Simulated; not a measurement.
**MgF (doublet): correlated methods under varied settings at distance F1–Mg2 = 3.232 Å**

Aim: run MgF (doublet) at one geometry under a spread of methods and options, and see what each costs and gives.

Computed with an electronic-structure code, Gaussian basis. Level: the settings change from run to run.

28 further runs of the same task are left out: 14 for a known fault of the program, 9 that didn't finish, 5 set aside as unsound or not needed. Runs told in other sessions of the task aren't counted.

### 1 The system

The geometry derives from a PBE0/def2-TZVP stationary point (not a proven minimum). One bond is set to the value named and the two fragments are kept rigid.

2 atoms, charge 0, spin multiplicity 2.

Atoms are counted from 1 here; the program's logs count them from 0.

No contacts short enough for the rule that draws bonds.

As a file:

```xyz
2
charge 0, multiplicity 2
F     0.00000    0.00000    0.00000
Mg    0.00000    0.00000    3.23200
```

### 2 CASSCF(3,7)/6-31G

in.yaml reads:

```yaml
crystal:
  periodic: [false, false, false]
  atoms:
    - {symbol: F, position_ang: [0.000000, 0.000000, 0.000000]}
    - {symbol: Mg, position_ang: [0.000000, 0.000000, 3.232000]}
basis:
  gaussian: {orbitals: 6-31G}
magnetization: {spin_polarized: false, initial_magnetization: 1}
correlation: {active_space: {window: {electrons: 3, orbitals: 7}, states: [{multiplicity: 2, weights: [1, 1]}]}}
scf: {lower_state_search: off}
```

Launch:

```sh
> dft run in.yaml --threads 1 --pin off --events-out ev --progress --plain --max-ram 2393MiB
```

What it wrote:

```text
Functional definition: HF
  name "HF"
  cite "Fock, Z. Phys. 61, 126 (1930) doi:10.1007/BF01340294"
  parent pbe
  exchange = exact_x
  correlation = 0
these checks for a lower state are left out or cut short: stability, starts, cluster_reference, orbital_swaps, neighbouring_geometries, increment
372 factors; integrals over basis functions are off by at most 3.5e-8 eV
mean field evaluation 1: about -8130.5709 eV, gradient 3.9e1 eV
mean field evaluation 2: about -8130.5715 eV, gradient 3.9e1 eV
mean field evaluation 4: about -8132.8288 eV, gradient 1.7e1 eV
mean field evaluation 8: about -8133.6472 eV, gradient 3.3e-1 eV
mean field -8133.64915177 eV, -298.9060931423 hartree, gradient 2.3e-6 eV, S^2 0.750000; 0 other end points of the search recorded, 0 dependent functions left out
reference -8133.64915177 eV, -298.9060931423 hartree; 11, 10 occupied and 11, 12 virtual orbitals, 372 factors
state -8135.80958945 eV, -298.9854877623 hartree
state -8133.89429876 eV, -298.9151021280 hartree
Total energy: -8134.85194410 eV, -298.9502949451 hartree
Checks for a lower state left out: stability, starts, cluster_reference, orbital_swaps, neighbouring_geometries, increment
```

Wall time 0.42 s (1 thread of INTEL XEON PLATINUM 8581C at 2.30GHz, shared host).

From the report: 147 determinants; active occupations (of the averaged states) 1.47, 1.25, 0.23, 0.02, 0.02, 0.00, 0.00.

### 3 MRCISD+Q(1,2)/STO-3G

in.yaml reads:

```yaml
crystal:
  periodic: [false, false, false]
  atoms:
    - {symbol: F, position_ang: [0.000000, 0.000000, 0.000000]}
    - {symbol: Mg, position_ang: [0.000000, 0.000000, 3.232000]}
basis:
  gaussian: {orbitals: STO-3G}
magnetization: {spin_polarized: false, initial_magnetization: 1}
correlation: {method: fic_mrcisd_q, electrons: all, active_space: {window: {electrons: 1, orbitals: 2}}}
scf: {lower_state_search: light}
```

Same command.

What it wrote, cut to the lines that bear on the results:

```text
Functional definition: HF
  name "HF"
  cite "Fock, Z. Phys. 61, 126 (1930) doi:10.1007/BF01340294"
  parent pbe
[...]
148 factors; integrals over basis functions are off by at most 5.8e-5 eV
[...]
mean field -8027.20244750 eV, -294.9942489123 hartree, gradient 6.3e-6 eV, S^2 0.750000; 7 other end points of the search recorded, 0 dependent functions left out
reference -8027.20244750 eV, -294.9942489123 hartree; 11, 10 occupied and 3, 4 virtual orbitals, 148 factors
state -8027.20244750 eV, -294.9942489123 hartree
contracted CI cycle   1: correlation 0.00000000 eV, 0.0000000000 hartree, residual 9.17e0 eV
contracted CI cycle   2: correlation -1.26515953 eV, -0.0464937553 hartree, residual 3.24e0 eV
contracted CI cycle   3: correlation -1.41238282 eV, -0.0519041113 hartree, residual 6.76e-1 eV
contracted CI cycle   4: correlation -1.42300607 eV, -0.0522945086 hartree, residual 1.87e-1 eV
contracted CI cycle   5: correlation -1.42413258 eV, -0.0523359072 hartree, residual 4.12e-2 eV
contracted CI cycle   6: correlation -1.42414538 eV, -0.0523363772 hartree, residual 7.91e-3 eV
contracted CI cycle   7: correlation -1.42414610 eV, -0.0523364040 hartree, residual 2.62e-3 eV
contracted CI cycle   8: correlation -1.42414628 eV, -0.0523364105 hartree, residual 2.13e-3 eV
state -8027.20244750 eV, -294.9942489123 hartree; corrected -8028.70050393 eV, -295.0493014706 hartree
WARN: 1 active orbitals are nearly empty or full. The corrections depend on them more than the energy does, and are more stable in an active space without them
Total energy: -8028.70050393 eV, -295.0493014706 hartree
```

It took 0.3 s on 1 thread of INTEL XEON PLATINUM 8581C at 2.30GHz, shared host.

From the report: 1 determinant; active occupations 1.00, 0.00. The report marks this result as in doubt.

### 4 BCCD on UHF/def2-mTZVP

in.yaml reads:

```yaml
crystal:
  periodic: [false, false, false]
  atoms:
    - {symbol: F, position_ang: [0.000000, 0.000000, 0.000000]}
    - {symbol: Mg, position_ang: [0.000000, 0.000000, 3.232000]}
basis:
  gaussian: {orbitals: def2-mTZVP}
magnetization: {spin_polarized: true, initial_magnetization: 1}
correlation: {method: bccd, electrons: outside_noble_gas}
scf: {lower_state_search: off}
```

The command is unchanged.

What it wrote, cut to the lines that bear on the results:

```text
Functional definition: HF
  name "HF"
  cite "Fock, Z. Phys. 61, 126 (1930) doi:10.1007/BF01340294"
  parent pbe
[...]
292 factors; integrals over basis functions are off by at most 3.5e-4 eV
[...]
mean field -8135.85450757 eV, -298.9871384730 hartree, gradient 2.9e-6 eV, S^2 0.757338; 0 other end points of the search recorded, 0 dependent functions left out
6 core orbitals not correlated: weight in the atoms' cores, before any rotation towards them, 1.000 or more for the frozen orbitals, at most 0.000 for the correlated occupied ones
reference -8135.85450757 eV, -298.9871384730 hartree; 5, 4 occupied and 22, 23 virtual orbitals, 292 factors
second order -6.11652625 eV of doubles, -0.00000000 eV of singles
cycle   1  -5.74981761 eV  change    3.7e-1 eV  update   1.1e-1
[...]
cycle  19  -6.09050215 eV  change    2.5e-6 eV  update   5.8e-6
Total energy: -8141.94500972 eV, -299.2109602988 hartree
Checks for a lower state left out: stability, starts, cluster_reference, orbital_swaps, neighbouring_geometries, increment
```

It took 0.51 s on 1 thread of INTEL XEON PLATINUM 8581C at 2.30GHz, shared host.

From the report: ⟨S²⟩ of the determinant 0.757 (pure doublet: 0.75); correlation -6.0905 eV; largest double amplitude 0.07.

### 5 BCCD on ROHF/6-31G

in.yaml reads:

```yaml
crystal:
  periodic: [false, false, false]
  atoms:
    - {symbol: F, position_ang: [0.000000, 0.000000, 0.000000]}
    - {symbol: Mg, position_ang: [0.000000, 0.000000, 3.232000]}
basis:
  gaussian: {orbitals: 6-31G}
magnetization: {spin_polarized: false, initial_magnetization: 1}
correlation: {method: bccd, electrons: all}
```

Same command.

What it wrote, cut to the lines that bear on the results:

```text
Functional definition: HF
  name "HF"
  cite "Fock, Z. Phys. 61, 126 (1930) doi:10.1007/BF01340294"
  parent pbe
[...]
207 factors; integrals over basis functions are off by at most 5.2e-4 eV
[...]
mean field -8134.94757256 eV, -298.9538092260 hartree, gradient 1.2e-6 eV, S^2 0.750000; 13 other end points of the search recorded, 0 dependent functions left out
[...]
determinant -8134.94757256 eV, -298.9538092260 hartree, with singles and doubles -8138.39389082 eV, -299.0804590860 hartree
determinant -8134.91048621 eV, -298.9524463280 hartree, with singles and doubles -8138.23833183 eV, -299.0747423987 hartree
determinant -8133.64910600 eV, -298.9060914601 hartree, with singles and doubles -8137.94500880 eV, -299.0639629760 hartree
determinant -8133.59912977 eV, -298.9042548675 hartree, with singles and doubles -8138.15074251 eV, -299.0715235507 hartree
determinant -8129.74137268 eV, -298.7624849095 hartree, with singles and doubles -8135.09505093 eV, -298.9592289560 hartree
determinant -8134.94757256 eV, -298.9538092260 hartree, with singles and doubles -8138.41175934 eV, -299.0811157420 hartree
determinant -8134.91048621 eV, -298.9524463280 hartree, with singles and doubles -8138.23854535 eV, -299.0747502456 hartree
determinant -8133.64910600 eV, -298.9060914601 hartree, with singles and doubles -8138.23997319 eV, -299.0748027177 hartree
determinant -8133.59912977 eV, -298.9042548675 hartree, with singles and doubles -8138.30343218 eV, -299.0771347926 hartree
reference -8134.94757256 eV, -298.9538092260 hartree; 11, 10 occupied and 11, 12 virtual orbitals, 207 factors
second order -2.81574141 eV of doubles, -0.01686169 eV of singles
cycle   1  -3.46152958 eV  change    2.7e-3 eV  update   3.7e-2
[...]
cycle  14  -3.44050229 eV  change   -2.2e-6 eV  update   1.5e-5
Total energy: -8138.38807485 eV, -299.0802453531 hartree
```

It took 1.7 s on 1 thread of INTEL XEON PLATINUM 8581C at 2.30GHz, shared host.

From the report: correlation -3.4405 eV; largest double amplitude 0.11.

### 6 BCCD on UHF/6-31G

in.yaml reads:

```yaml
crystal:
  periodic: [false, false, false]
  atoms:
    - {symbol: F, position_ang: [0.000000, 0.000000, 0.000000]}
    - {symbol: Mg, position_ang: [0.000000, 0.000000, 3.232000]}
basis:
  gaussian: {orbitals: 6-31G}
magnetization: {spin_polarized: true, initial_magnetization: 1}
correlation: {method: bccd, electrons: valence}
```

Launched as before.

What it wrote, cut to the lines that bear on the results:

```text
Functional definition: HF
  name "HF"
  cite "Fock, Z. Phys. 61, 126 (1930) doi:10.1007/BF01340294"
  parent pbe
[...]
207 factors; integrals over basis functions are off by at most 5.2e-4 eV
[...]
mean field -8135.00310817 eV, -298.9558501220 hartree, gradient 2.5e-6 eV, S^2 0.837760; 31 other end points of the search recorded, 0 dependent functions left out
determinant -8135.00310817 eV, -298.9558501220 hartree, with singles and doubles -8138.36697390 eV, -299.0794699076 hartree
determinant -8134.92885156 eV, -298.9531212420 hartree, with singles and doubles -8138.21528635 eV, -299.0738954930 hartree
determinant -8133.50756300 eV, -298.9008898510 hartree, with singles and doubles -8137.44607810 eV, -299.0456276112 hartree
determinant -8133.50549937 eV, -298.9008140139 hartree, with singles and doubles -8137.43371917 eV, -299.0451734289 hartree
[...]
determinant -8131.80960214 eV, -298.8384909401 hartree, with singles and doubles -8135.62197145 eV, -298.9785929282 hartree
determinant -8131.73233241 eV, -298.8356513299 hartree, with singles and doubles -8135.56985861 eV, -298.9766778165 hartree
determinant -8135.00310817 eV, -298.9558501220 hartree, with singles and doubles -8138.39401973 eV, -299.0804638234 hartree
determinant -8134.92885156 eV, -298.9531212420 hartree, with singles and doubles -8138.21548824 eV, -299.0739029121 hartree
2 core orbitals not correlated: weight in the atoms' cores, before any rotation towards them, 1.000 or more for the frozen orbitals, at most 0.000 for the correlated occupied ones
reference -8135.00310817 eV, -298.9558501220 hartree; 9, 8 occupied and 11, 12 virtual orbitals, 207 factors
second order -2.77130823 eV of doubles, -0.00000000 eV of singles
cycle   1  -3.37427614 eV  change    1.7e-2 eV  update   2.8e-2
[...]
cycle  15  -3.36191111 eV  change   -2.8e-7 eV  update   3.1e-6
Total energy: -8138.36501928 eV, -299.0793980766 hartree
```

Run time: 2.3 s. Hardware: 1 thread of INTEL XEON PLATINUM 8581C at 2.30GHz, shared host.

From the report: ⟨S²⟩ of the determinant 0.838 (pure doublet: 0.75); correlation -3.3619 eV; largest double amplitude 0.11.

### 7 CASSCF(1,3)/def2-SVPD

in.yaml reads:

```yaml
crystal:
  periodic: [false, false, false]
  atoms:
    - {symbol: F, position_ang: [0.000000, 0.000000, 0.000000]}
    - {symbol: Mg, position_ang: [0.000000, 0.000000, 3.232000]}
basis:
  gaussian: {orbitals: def2-SVPD}
magnetization: {spin_polarized: false, initial_magnetization: 1}
correlation: {active_space: {window: {electrons: 1, orbitals: 3}, states: [{multiplicity: 2, weights: [1, 1, 1]}], root: 2}}
scf: {lower_state_search: light}
output: {forces: true}
```

Launched as before.

What it wrote, cut to the lines that bear on the results:

```text
Functional definition: HF
  name "HF"
  cite "Fock, Z. Phys. 61, 126 (1930) doi:10.1007/BF01340294"
  parent pbe
[...]
649 factors; integrals over basis functions are off by at most 2.4e-7 eV
[...]
mean field -8131.28018046 eV, -298.8190350521 hartree, gradient 4.1e-6 eV, S^2 0.750000; 13 other end points of the search recorded, 0 dependent functions left out
reference -8131.28018046 eV, -298.8190350521 hartree; 11, 10 occupied and 33, 34 virtual orbitals, 649 factors
state -8131.16911240 eV, -298.8149533763 hartree
state -8127.28801788 eV, -298.6723257834 hartree
state -8127.28801788 eV, -298.6723257834 hartree
[...]
Total energy: -8127.28801788 eV, -298.6723257834 hartree
Atom 0 at     0.000000     0.000000     0.000000 Å, force     0.000000    -0.000000     2.122513 eV/Å
Atom 1 at     0.000000     0.000000     3.232000 Å, force    -0.000000     0.000000    -2.122513 eV/Å
Dipole moment:     0.000000    -0.000000     2.587221 e Å
```

Wall time 1.7 s (1 thread of INTEL XEON PLATINUM 8581C at 2.30GHz, shared host).

From the report: 3 determinants; active occupations (of the averaged states) 0.33, 0.33, 0.33.

### 8 CISD/aug-cc-pVDZ

in.yaml reads:

```yaml
crystal:
  periodic: [false, false, false]
  atoms:
    - {symbol: F, position_ang: [0.000000, 0.000000, 0.000000]}
    - {symbol: Mg, position_ang: [0.000000, 0.000000, 3.232000]}
basis:
  gaussian: {orbitals: aug-cc-pVDZ}
magnetization: {spin_polarized: false, initial_magnetization: 1}
correlation: {active_space: {ras: {orbitals: [4, 1, 39], electrons: 9, max_holes: 2, max_particles: 2}, fixed_orbitals: true}}
accuracy: high
```

The command is unchanged.

What it wrote, cut to the lines that bear on the results:

```text
Functional definition: HF
  name "HF"
  cite "Fock, Z. Phys. 61, 126 (1930) doi:10.1007/BF01340294"
  parent pbe
[...]
889 factors; integrals over basis functions are off by at most 3.4e-9 eV
[...]
mean field -8135.76361808 eV, -298.9837983459 hartree, gradient 2.2e-8 eV, S^2 0.750000; 12 other end points of the search recorded, 0 dependent functions left out
reference -8135.76361808 eV, -298.9837983459 hartree; 11, 10 occupied and 39, 40 virtual orbitals, 889 factors
state -8141.14542147 eV, -299.1815759725 hartree
Total energy: -8141.14542147 eV, -299.1815759725 hartree
```

Wall time 3.2 s (1 thread of INTEL XEON PLATINUM 8581C at 2.30GHz, shared host).

From the report: 16,942 determinants.

### 9 BCCD on ROHF/6-31G

in.yaml reads:

```yaml
crystal:
  periodic: [false, false, false]
  atoms:
    - {symbol: F, position_ang: [0.000000, 0.000000, 0.000000]}
    - {symbol: Mg, position_ang: [0.000000, 0.000000, 3.232000]}
basis:
  gaussian: {orbitals: 6-31G, point_charges: [{charge: 0.50, position_ang: [4.871, -0.327, -0.360]}]}
magnetization: {spin_polarized: false, initial_magnetization: 1}
correlation: {method: bccd, electrons: valence}
scf: {omitted_lower_state_checks: [cluster_reference]}
output: {forces: true}
```

The command is unchanged.

What it wrote, cut to the lines that bear on the results:

```text
Functional definition: HF
  name "HF"
  cite "Fock, Z. Phys. 61, 126 (1930) doi:10.1007/BF01340294"
  parent pbe
[...]
207 factors; integrals over basis functions are off by at most 5.2e-4 eV
[...]
mean field -8134.96830920 eV, -298.9545712837 hartree, gradient 9.1e-7 eV, S^2 0.750000; 15 other end points of the search recorded, 0 dependent functions left out
2 core orbitals not correlated: weight in the atoms' cores, before any rotation towards them, 1.000 or more for the frozen orbitals, at most 0.000 for the correlated occupied ones
reference -8134.96830920 eV, -298.9545712837 hartree; 9, 8 occupied and 11, 12 virtual orbitals, 207 factors
second order -2.79571533 eV of doubles, -0.01774749 eV of singles
cycle   1  -3.15122928 eV  change   -3.4e-1 eV  update   8.7e-2
[...]
cycle  50  -3.44068187 eV  change    2.0e-8 eV  update   2.3e-8
[...]
Total energy: -8138.40899108 eV, -299.0810140103 hartree
Atom 0 at     0.000000     0.000000     0.000000 Å, force     0.038265    -0.002569     0.478665 eV/Å
Atom 1 at     0.000000     0.000000     3.232000 Å, force    -0.012797     0.000859    -0.472056 eV/Å
Dipole moment:    -0.093399     0.006270     0.431661 e Å
Checks for a lower state left out: cluster_reference
```

Wall time 2 s (1 thread of INTEL XEON PLATINUM 8581C at 2.30GHz, shared host).

From the report: correlation -3.4407 eV; largest double amplitude 0.11.

### 10 CASSCF(1,3)/def2-mTZVP

in.yaml reads:

```yaml
crystal:
  periodic: [false, false, false]
  atoms:
    - {symbol: F, position_ang: [0.000000, 0.000000, 0.000000]}
    - {symbol: Mg, position_ang: [0.000000, 0.000000, 3.232000]}
basis:
  gaussian: {orbitals: def2-mTZVP, fitting: {mean_field: def2-universal-jkfit}}
magnetization: {spin_polarized: false, initial_magnetization: 1}
correlation: {active_space: {window: {electrons: 1, orbitals: 3}}}
output: {forces: true}
```

Launched as before.

What it wrote, cut to the lines that bear on the results:

```text
Functional definition: HF
  name "HF"
  cite "Fock, Z. Phys. 61, 126 (1930) doi:10.1007/BF01340294"
  parent pbe
[...]
189 factors; integrals over basis functions are off by at most 1.6e0 eV
[...]
mean field -8136.50790826 eV, -299.0111505053 hartree, gradient 1.9e-6 eV, S^2 0.750000; 11 other end points of the search recorded, 0 dependent functions left out
reference -8136.50790826 eV, -299.0111505053 hartree; 11, 10 occupied and 22, 23 virtual orbitals, 189 factors
state -8136.50790826 eV, -299.0111505053 hartree
[...]
Total energy: -8136.50790826 eV, -299.0111505053 hartree
Atom 0 at     0.000000     0.000000     0.000000 Å, force     0.000000     0.000000    -0.101798 eV/Å
Atom 1 at     0.000000     0.000000     3.232000 Å, force    -0.000000    -0.000000     0.101798 eV/Å
Dipole moment:     0.000000     0.000000     0.041596 e Å
```

It took 1.2 s on 1 thread of INTEL XEON PLATINUM 8581C at 2.30GHz, shared host.

From the report: 3 determinants; active occupations 1.00, 0.00, 0.00. With so small a space the active step adds no correlation: the energy is the mean field's.

### 11 The runs in one table

 † marks a result that the program doubts.

| level | correlated | functions | energy (eV) | time |
| --- | --- | --- | --- | --- |
| CASSCF(3,7)/6-31G (mean of several states) |  | 22 | -8134.8519 | 0.42 s |
| MRCISD+Q(1,2)/STO-3G † | all | 14 | -8028.7005 | 0.3 s |
| BCCD on UHF/def2-mTZVP | outside noble gas | 33 | -8141.9450 | 0.51 s |
| BCCD on ROHF/6-31G | all | 22 | -8138.3881 | 1.7 s |
| BCCD on UHF/6-31G | valence | 22 | -8138.3650 | 2.3 s |
| CASSCF(1,3)/def2-SVPD (excited root 2 of an average) |  | 44 | -8127.2880 | 1.7 s |
| CISD/aug-cc-pVDZ | outside noble gas | 50 | -8141.1454 | 3.2 s |
| BCCD on ROHF/6-31G (beside a point charge) | valence | 22 | -8138.4090 | 2 s |
| CASSCF(1,3)/def2-mTZVP |  | 33 | -8136.5079 | 1.2 s |

### 12 Outcome

| quantity | value |
| --- | --- |
| runs | 9 |
| quickest | MRCISD+Q(1,2)/STO-3G †, 0.3 s |
| slowest | CISD/aug-cc-pVDZ, 3.2 s |

What this shows: Total energies in different bases, with other cores or another treatment of relativity can't be set against each other. CISD/aug-cc-pVDZ took 11 times as long as MRCISD+Q(1,2)/STO-3G †; the jobs differ in more than the method.

Hardware used for the timed runs behind this: one thread of Intel Xeon Platinum 8581C. The machines were shared, and the program was a development build.
